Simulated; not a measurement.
# AlClO (triplet): correlated methods under varied settings at a displaced geometry (v1)

Aim: run AlClO (triplet) at one geometry under a spread of methods and options, and see what each costs and gives.

Computed with an electronic-structure code, Gaussian basis. Level: the settings change from run to run.

36 further runs of the same task are left out: 11 for a known fault of the program, 12 that didn't finish, 13 set aside as unsound or not needed.

**1. The system**

The geometry is a PBE0/def2-TZVP stationary point (not a proven minimum) with its atoms shifted at random (size 0.040 Å).

3 atoms, charge 0, spin multiplicity 3.

Atoms are counted from 1 here; the program's logs count them from 0.

Bond lengths: Al1–O2 1.731 Å, Al1–Cl3 2.169 Å. Angles: O2–Al1–Cl3 111.9°.

**2. HF/cc-pVDZ**

The input, in.yaml:

```yaml
crystal:
  periodic: [false, false, false]
  atoms:
    - {symbol: Al, position_ang: [-0.021134, -0.634286, 0.652105]}
    - {symbol: O, position_ang: [-0.021967, 0.590220, 1.875634]}
    - {symbol: Cl, position_ang: [0.025997, 0.216367, -1.342730]}
basis:
  gaussian: {orbitals: cc-pVDZ}
magnetization: {spin_polarized: true, initial_magnetization: 2}
hamiltonian: {xc: hf, pseudopotentials: {relativity: none}}
output: {orbitals: {seedname: orbitals}}
```

On the command line:

```bash
$ dft run in.yaml --threads 1 --pin off --events-out ev --progress --plain --max-ram 2393MiB
```

The log of the run:

```text
Functional definition: HF
  name "HF"
  cite "Fock, Z. Phys. 61, 126 (1930) doi:10.1007/BF01340294"
  parent pbe
  exchange = exact_x
  correlation = 0
503 factors; integrals over basis functions are off by at most 4.1e-4 eV
mean field evaluation 1: about -21117.3917 eV, gradient 2.9e1 eV
mean field evaluation 2: about -21117.4293 eV, gradient 2.9e1 eV
mean field evaluation 4: about -21123.8829 eV, gradient 7.0e0 eV
mean field evaluation 8: about -21124.8249 eV, gradient 6.6e-1 eV
mean field evaluation 16: about -21124.8649 eV, gradient 5.2e-4 eV
mean field evaluation 32: about -21124.7794 eV, gradient 2.1e-1 eV
mean field evaluation 64: about -21124.3245 eV, gradient 1.6e0 eV
mean field evaluation 96: about -21115.9454 eV, gradient 3.1e1 eV
mean field evaluation 128: about -21124.6624 eV, gradient 2.9e-1 eV
mean field evaluation 160: about -21124.8649 eV, gradient 2.9e-3 eV
mean field -21124.86493402 eV, -776.3244673774 hartree, gradient 7.2e-6 eV, S^2 2.009070; 5 other end points of the search recorded, 0 dependent functions left out
reference -21124.86493402 eV, -776.3244673774 hartree; 20, 18 occupied and 30, 32 virtual orbitals, 503 factors
Total energy: -21124.86493402 eV, -776.3244673774 hartree
```

It took 4.2 s on 1 thread of Intel Xeon at 2.50GHz, shared host.

From the report: ⟨S²⟩ of the determinant 2.009 (pure triplet: 2.00).

**3. CCSD on ROHF/cc-pVDZ**

The input, in.yaml:

```yaml
crystal:
  periodic: [false, false, false]
  atoms:
    - {symbol: Al, position_ang: [-0.021134, -0.634286, 0.652105]}
    - {symbol: O, position_ang: [-0.021967, 0.590220, 1.875634]}
    - {symbol: Cl, position_ang: [0.025997, 0.216367, -1.342730]}
basis:
  gaussian: {orbitals: cc-pVDZ}
magnetization: {spin_polarized: false, initial_magnetization: 2}
correlation: {method: ccsd, electrons: outside_noble_gas}
scf: {lower_state_search: off}
output: {forces: true}
```

Same command.

The log of the run, cut to the lines that bear on the results:

```text
Functional definition: HF
  name "HF"
  cite "Fock, Z. Phys. 61, 126 (1930) doi:10.1007/BF01340294"
  parent pbe
[...]
503 factors; integrals over basis functions are off by at most 4.1e-4 eV
[...]
mean field -21124.74081983 eV, -776.3199062651 hartree, gradient 3.1e-6 eV, S^2 2.000000; 0 other end points of the search recorded, 0 dependent functions left out
11 core orbitals not correlated: weight in the atoms' cores, before any rotation towards them, 1.000 or more for the frozen orbitals, at most 0.000 for the correlated occupied ones
reference -21124.74081983 eV, -776.3199062651 hartree; 9, 7 occupied and 30, 32 virtual orbitals, 503 factors
second order -8.48306295 eV of doubles, -0.08161480 eV of singles
cycle   1  -9.02209604 eV  change   -4.6e-1 eV  update   7.5e-2
[...]
cycle  24  -9.29309945 eV  change   -1.1e-8 eV  update   8.7e-8
[...]
Total energy: -21134.03391928 eV, -776.6614213709 hartree
Atom 0 at    -0.021134    -0.634286     0.652105 Å, force     0.010724    -0.939648    -1.540223 eV/Å
Atom 1 at    -0.021967     0.590220     1.875634 Å, force    -0.001994     1.129064     1.201273 eV/Å
Atom 2 at     0.025997     0.216367    -1.342730 Å, force    -0.008730    -0.189416     0.338950 eV/Å
Dipole moment:    -0.009653    -0.446971     0.147076 e Å
Checks for a lower state left out: starts, cluster_reference, orbital_swaps, neighbouring_geometries, increment
```

Wall time 13 s (1 thread of Intel Xeon at 2.50GHz, shared host).

From the report: correlation -9.2931 eV; T1 0.023; largest double amplitude 0.04.

**4. NEVPT2(8,6)/cc-pVDZ**

Edit in.yaml of step 3 so:

```diff
@@ -9,4 +9,4 @@
 magnetization: {spin_polarized: false, initial_magnetization: 2}
-correlation: {method: ccsd, electrons: outside_noble_gas}
+correlation: {method: sc_nevpt2, electrons: outside_noble_gas, active_space: {window: {electrons: 8, orbitals: 6}, states: [{multiplicity: 3, weights: [0.5, 0.5]}]}}
+accuracy: high
 scf: {lower_state_search: off}
-output: {forces: true}
```

Same command.

The log of the run, cut to the lines that bear on the results:

```text
Functional definition: HF
  name "HF"
  cite "Fock, Z. Phys. 61, 126 (1930) doi:10.1007/BF01340294"
  parent pbe
[...]
1010 factors; integrals over basis functions are off by at most 3.0e-9 eV
[...]
mean field -21124.74098309 eV, -776.3199122647 hartree, gradient 2.0e-8 eV, S^2 2.000000; 0 other end points of the search recorded, 0 dependent functions left out
reference -21124.74098309 eV, -776.3199122647 hartree; 20, 18 occupied and 30, 32 virtual orbitals, 1010 factors
state -21125.17435476 eV, -776.3358383801 hartree
state -21124.99166789 eV, -776.3291247614 hartree
state -21125.17435476 eV, -776.3358383801 hartree; corrected -21132.94066012 eV, -776.6212448379 hartree
state -21124.99166789 eV, -776.3291247614 hartree; corrected -21132.72828121 eV, -776.6134400569 hartree
Total energy: -21132.83447067 eV, -776.6173424474 hartree
Checks for a lower state left out: stability, starts, cluster_reference, orbital_swaps, neighbouring_geometries, increment
```

It took 11 s on 1 thread of Intel Xeon at 2.50GHz, shared host.

From the report: 125 determinants; active occupations (of the averaged states) 2.00, 1.98, 1.50, 1.50, 1.00, 0.02.

**5. BCCD(T) on ROHF/cc-pVDZ**

The input, in.yaml:

```yaml
crystal:
  periodic: [false, false, false]
  atoms:
    - {symbol: Al, position_ang: [-0.021134, -0.634286, 0.652105]}
    - {symbol: O, position_ang: [-0.021967, 0.590220, 1.875634]}
    - {symbol: Cl, position_ang: [0.025997, 0.216367, -1.342730]}
basis:
  gaussian: {orbitals: cc-pVDZ}
magnetization: {spin_polarized: false, initial_magnetization: 2}
correlation: {method: bccd_t, electrons: outside_noble_gas}
scf: {lower_state_search: off}
output: {forces: true}
```

Same command.

The log of the run, cut to the lines that bear on the results:

```text
Functional definition: HF
  name "HF"
  cite "Fock, Z. Phys. 61, 126 (1930) doi:10.1007/BF01340294"
  parent pbe
[...]
503 factors; integrals over basis functions are off by at most 4.1e-4 eV
[...]
mean field -21124.74081983 eV, -776.3199062651 hartree, gradient 3.1e-6 eV, S^2 2.000000; 0 other end points of the search recorded, 0 dependent functions left out
11 core orbitals not correlated: weight in the atoms' cores, before any rotation towards them, 1.000 or more for the frozen orbitals, at most 0.000 for the correlated occupied ones
reference -21124.74081983 eV, -776.3199062651 hartree; 9, 7 occupied and 30, 32 virtual orbitals, 503 factors
second order -8.48306295 eV of doubles, -0.08161480 eV of singles
cycle   1  -9.04060973 eV  change   -4.7e-1 eV  update   7.5e-2
[...]
cycle  24  -9.27268618 eV  change    2.6e-9 eV  update   6.2e-8
perturbative correction -0.22111216 eV, -0.0081257220 hartree
[...]
Total energy: -21134.23461816 eV, -776.6687969188 hartree
Atom 0 at    -0.021134    -0.634286     0.652105 Å, force     0.009532    -1.023417    -1.549430 eV/Å
Atom 1 at    -0.021967     0.590220     1.875634 Å, force    -0.001803     1.188738     1.247053 eV/Å
Atom 2 at     0.025997     0.216367    -1.342730 Å, force    -0.007729    -0.165321     0.302376 eV/Å
Dipole moment:    -0.009188    -0.426481     0.138990 e Å
Checks for a lower state left out: starts, cluster_reference, orbital_swaps, neighbouring_geometries, increment
```

It took 20 s on 1 thread of Intel Xeon at 2.50GHz, shared host.

From the report: correlation -9.4938 eV; largest double amplitude 0.04.

**6. MP2 on ROHF/6-31G***

The input, in.yaml:

```yaml
crystal:
  periodic: [false, false, false]
  atoms:
    - {symbol: Al, position_ang: [-0.021134, -0.634286, 0.652105]}
    - {symbol: O, position_ang: [-0.021967, 0.590220, 1.875634]}
    - {symbol: Cl, position_ang: [0.025997, 0.216367, -1.342730]}
basis:
  gaussian: {orbitals: "6-31G*"}
magnetization: {spin_polarized: false, initial_magnetization: 2}
correlation: {method: mp2, electrons: all}
accuracy: high
scf: {lower_state_search: light}
```

The command is unchanged.

The log of the run, cut to the lines that bear on the results:

```text
Functional definition: HF
  name "HF"
  cite "Fock, Z. Phys. 61, 126 (1930) doi:10.1007/BF01340294"
  parent pbe
[...]
953 factors; integrals over basis functions are off by at most 5.9e-9 eV
[...]
mean field -21123.74790401 eV, -776.2834172818 hartree, gradient 2.7e-8 eV, S^2 2.000000; 13 other end points of the search recorded, 0 dependent functions left out
[...]
reference -21123.74790401 eV, -776.2834172818 hartree; 20, 18 occupied and 33, 35 virtual orbitals, 953 factors
second order -8.74658241 eV of doubles, -0.08215500 eV of singles
Total energy: -21132.57664142 eV, -776.6078673973 hartree
```

It took 15 s on 1 thread of Intel Xeon at 2.50GHz, shared host.

**7. HF/cc-pVDZ**

The input, in.yaml:

```yaml
crystal:
  periodic: [false, false, false]
  atoms:
    - {symbol: Al, position_ang: [-0.021134, -0.634286, 0.652105]}
    - {symbol: O, position_ang: [-0.021967, 0.590220, 1.875634]}
    - {symbol: Cl, position_ang: [0.025997, 0.216367, -1.342730]}
basis:
  gaussian: {orbitals: cc-pVDZ, point_charges: [{charge: -1.00, position_ang: [4.998, 0.314, -0.750]}]}
magnetization: {spin_polarized: true, initial_magnetization: 2}
hamiltonian: {xc: hf}
output: {forces: true, orbitals: {seedname: orbitals}}
```

Same command.

The log of the run, cut to the lines that bear on the results:

```text
Functional definition: HF
  name "HF"
  cite "Fock, Z. Phys. 61, 126 (1930) doi:10.1007/BF01340294"
  parent pbe
[...]
503 factors; integrals over basis functions are off by at most 4.4e-4 eV
[...]
mean field -21124.96378198 eV, -776.3280999729 hartree, gradient 2.7e-6 eV, S^2 2.008865; 5 other end points of the search recorded, 0 dependent functions left out
[...]
reference -21124.96378198 eV, -776.3280999729 hartree; 20, 18 occupied and 30, 32 virtual orbitals, 503 factors
Total energy: -21124.96378198 eV, -776.3280999729 hartree
Atom 0 at    -0.021134    -0.634286     0.652105 Å, force     0.349035    -0.453445    -1.490721 eV/Å
Atom 1 at    -0.021967     0.590220     1.875634 Å, force    -0.112848     0.802265     0.975996 eV/Å
Atom 2 at     0.025997     0.216367    -1.342730 Å, force    -0.180259    -0.282962     0.459117 eV/Å
Dipole moment:     0.148315    -0.529995     0.130902 e Å
```

Run time: 7 s. Hardware: 1 thread of Intel Xeon at 2.50GHz, shared host.

From the report: ⟨S²⟩ of the determinant 2.009 (pure triplet: 2.00).

**8. MP2 on ROHF/cc-pVDZ**

The input, in.yaml:

```yaml
crystal:
  periodic: [false, false, false]
  atoms:
    - {symbol: Al, position_ang: [-0.021134, -0.634286, 0.652105]}
    - {symbol: O, position_ang: [-0.021967, 0.590220, 1.875634]}
    - {symbol: Cl, position_ang: [0.025997, 0.216367, -1.342730]}
basis:
  gaussian: {orbitals: cc-pVDZ}
magnetization: {spin_polarized: false, initial_magnetization: 2}
correlation: {method: mp2, electrons: outside_noble_gas}
output: {forces: true}
```

Same command.

The log of the run, cut to the lines that bear on the results:

```text
Functional definition: HF
  name "HF"
  cite "Fock, Z. Phys. 61, 126 (1930) doi:10.1007/BF01340294"
  parent pbe
[...]
503 factors; integrals over basis functions are off by at most 4.1e-4 eV
[...]
mean field -21124.74081983 eV, -776.3199062651 hartree, gradient 3.1e-6 eV, S^2 2.000000; 14 other end points of the search recorded, 0 dependent functions left out
[...]
11 core orbitals not correlated: weight in the atoms' cores, before any rotation towards them, 1.000 or more for the frozen orbitals, at most 0.000 for the correlated occupied ones
reference -21124.74081983 eV, -776.3199062651 hartree; 9, 7 occupied and 30, 32 virtual orbitals, 503 factors
second order -8.48306295 eV of doubles, -0.08161480 eV of singles
[...]
Total energy: -21133.30549758 eV, -776.6346523670 hartree
Atom 0 at    -0.021134    -0.634286     0.652105 Å, force     0.012333    -0.879812    -1.578830 eV/Å
Atom 1 at    -0.021967     0.590220     1.875634 Å, force    -0.002300     1.101195     1.192795 eV/Å
Atom 2 at     0.025997     0.216367    -1.342730 Å, force    -0.010033    -0.221383     0.386035 eV/Å
Dipole moment:    -0.009983    -0.456620     0.157528 e Å
```

Wall time 13 s (1 thread of Intel Xeon at 2.50GHz, shared host).

**9. HF/cc-pVDZ**

The input, in.yaml:

```yaml
crystal:
  periodic: [false, false, false]
  atoms:
    - {symbol: Al, position_ang: [-0.021134, -0.634286, 0.652105]}
    - {symbol: O, position_ang: [-0.021967, 0.590220, 1.875634]}
    - {symbol: Cl, position_ang: [0.025997, 0.216367, -1.342730]}
basis:
  gaussian: {orbitals: cc-pVDZ}
magnetization: {spin_polarized: true, initial_magnetization: 2}
hamiltonian: {xc: hf}
scf: {lower_state_search: off}
output: {forces: true, orbitals: {seedname: orbitals}}
```

Launched as before.

The log of the run, cut to the lines that bear on the results:

```text
Functional definition: HF
  name "HF"
  cite "Fock, Z. Phys. 61, 126 (1930) doi:10.1007/BF01340294"
  parent pbe
[...]
503 factors; integrals over basis functions are off by at most 4.1e-4 eV
[...]
mean field -21124.86493402 eV, -776.3244673774 hartree, gradient 2.8e-6 eV, S^2 2.009070; 0 other end points of the search recorded, 0 dependent functions left out
[...]
reference -21124.86493402 eV, -776.3244673774 hartree; 20, 18 occupied and 30, 32 virtual orbitals, 503 factors
Total energy: -21124.86493402 eV, -776.3244673774 hartree
Atom 0 at    -0.021134    -0.634286     0.652105 Å, force     0.012237    -0.571761    -1.277804 eV/Å
Atom 1 at    -0.021967     0.590220     1.875634 Å, force    -0.001822     0.793067     0.868895 eV/Å
Atom 2 at     0.025997     0.216367    -1.342730 Å, force    -0.010416    -0.221306     0.408909 eV/Å
Dipole moment:    -0.011493    -0.542737     0.165015 e Å
Checks for a lower state left out: stability, starts, cluster_reference, orbital_swaps, neighbouring_geometries, increment
```

Wall time 1.7 s (1 thread of Intel Xeon at 2.50GHz, shared host).

From the report: ⟨S²⟩ of the determinant 2.009 (pure triplet: 2.00).

**10. BCCD(T) on UHF/cc-pVDZ**

Edit in.yaml of step 9 so:

```diff
@@ -7,6 +7,5 @@
 basis:
-  gaussian: {orbitals: cc-pVDZ}
+  gaussian: {orbitals: cc-pVDZ, point_charges: [{charge: 0.50, position_ang: [4.141, 0.281, -0.176]}]}
 magnetization: {spin_polarized: true, initial_magnetization: 2}
-hamiltonian: {xc: hf}
+correlation: {method: bccd_t, electrons: outside_noble_gas}
 scf: {lower_state_search: off}
-output: {forces: true, orbitals: {seedname: orbitals}}
```

Launched as before.

The log of the run, cut to the lines that bear on the results:

```text
Functional definition: HF
  name "HF"
  cite "Fock, Z. Phys. 61, 126 (1930) doi:10.1007/BF01340294"
  parent pbe
[...]
503 factors; integrals over basis functions are off by at most 4.4e-4 eV
[...]
mean field -21124.81978571 eV, -776.3228082076 hartree, gradient 1.9e-6 eV, S^2 2.009303; 0 other end points of the search recorded, 0 dependent functions left out
11 core orbitals not correlated: weight in the atoms' cores, before any rotation towards them, 1.000 or more for the frozen orbitals, at most 0.000 for the correlated occupied ones
reference -21124.81978571 eV, -776.3228082076 hartree; 9, 7 occupied and 30, 32 virtual orbitals, 503 factors
second order -8.45889072 eV of doubles, -0.00000000 eV of singles
cycle   1  -8.92951378 eV  change   -4.7e-1 eV  update   7.5e-2
[...]
cycle  21  -9.16387276 eV  change    1.8e-5 eV  update   1.4e-5
perturbative correction -0.22475480 eV, -0.0082595865 hartree
Total energy: -21134.20841326 eV, -776.6678339063 hartree
Checks for a lower state left out: stability, starts, cluster_reference, orbital_swaps, neighbouring_geometries, increment
```

It took 6.5 s on 1 thread of Intel Xeon at 2.50GHz, shared host.

From the report: ⟨S²⟩ of the determinant 2.009 (pure triplet: 2.00); correlation -9.3886 eV; largest double amplitude 0.04.

**11. All runs side by side**

Where basis and cores are those of an earlier UCCSDT(Q)/cc-pVDZ run (-21134.2865 eV), and the state is the same kind, the miss against it is given.

```
                                         level         correlated  functions  energy (eV)  from UCCSDT(Q) (meV)   time
                                    HF/cc-pVDZ                            50  -21124.8649                        4.2 s
                          CCSD on ROHF/cc-pVDZ  outside noble gas         50  -21134.0339                 252.6   13 s
  NEVPT2(8,6)/cc-pVDZ (mean of several states)  outside noble gas         50  -21132.8345                         11 s
                       BCCD(T) on ROHF/cc-pVDZ  outside noble gas         50  -21134.2346                  51.9   20 s
                            MP2 on ROHF/6-31G*                all         53  -21132.5766                         15 s
            HF/cc-pVDZ (beside a point charge)                            50  -21124.9638                          7 s
                           MP2 on ROHF/cc-pVDZ  outside noble gas         50  -21133.3055                 981.0   13 s
                                    HF/cc-pVDZ                            50  -21124.8649                9421.6  1.7 s
BCCD(T) on UHF/cc-pVDZ (beside a point charge)  outside noble gas         50  -21134.2084                        6.5 s
```

**12. What came out**

| quantity | value |
| --- | --- |
| runs | 9 |
| quickest | HF/cc-pVDZ, 1.7 s |
| slowest | BCCD(T) on ROHF/cc-pVDZ, 20 s |

In words: Total energies in different bases, with other cores or another treatment of relativity can't be set against each other. BCCD(T) on ROHF/cc-pVDZ took 12 times as long as HF/cc-pVDZ; the jobs differ in more than the method. Among the correlated runs with a miss given, it spans +52 to +981 meV. Hartree-Fock, CASSCF and CASCI lack dynamic correlation by design.
